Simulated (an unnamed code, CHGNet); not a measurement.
**Elastic constant C44 of antiferromagnetic bcc Cr: levels of theory against measurement**

Reference value: 104 GPa (measured, 4 K, zero-point motion not removed; as tabulated in Bienvenu et al. (2020), arXiv:2105.09651).

```
level (code)     value (GPa)  cell (Å³/atom)  difference (%)
---------------  -----------  --------------  --------------
CHGNet-r²SCAN           72.8           11.56             -30
LDA (unnamed code)             104           10.84             0.0
PBE (unnamed code)            95.9           11.77            -7.8
PBEsol (unnamed code)          102           11.14            -1.9
```

Once the reference is moved by up to 5.0 % (a margin picked here for doubts on the reference and the settings, and for temperature and zero-point motion) and values within 1.7 % count as equal, the nearest can be LDA (0.0 %), PBEsol (-1.9 %) or PBE (-7.8 %). Farthest off among them: CHGNet-r²SCAN (-30 %). Within 20 %: LDA, PBE, PBEsol.

The reference isn't brought to a static lattice, while the calculations are for one, so the differences are not the levels' errors alone. Spin-polarised runs: PBE (opposed moments). With LDA and PBEsol the moments vanished, so their values are for non-magnetic bcc Cr. LDA, PBE, PBEsol: shear constants of such metals converge slowly with the k mesh. PBE: the commensurate order stands in for chromium's spin-density wave. Each level is taken at its own relaxed cell. The unnamed code's density-functional and Hartree–Fock values are scalar-relativistic unless marked +SOC, with PAW data made under PBE.

Machine-learned potentials (CHGNet-r²SCAN) are trained on DFT data: a solid inside that data is no test of them.

Differences are worked out from the printed values.

The unnamed code is an electronic-structure program.
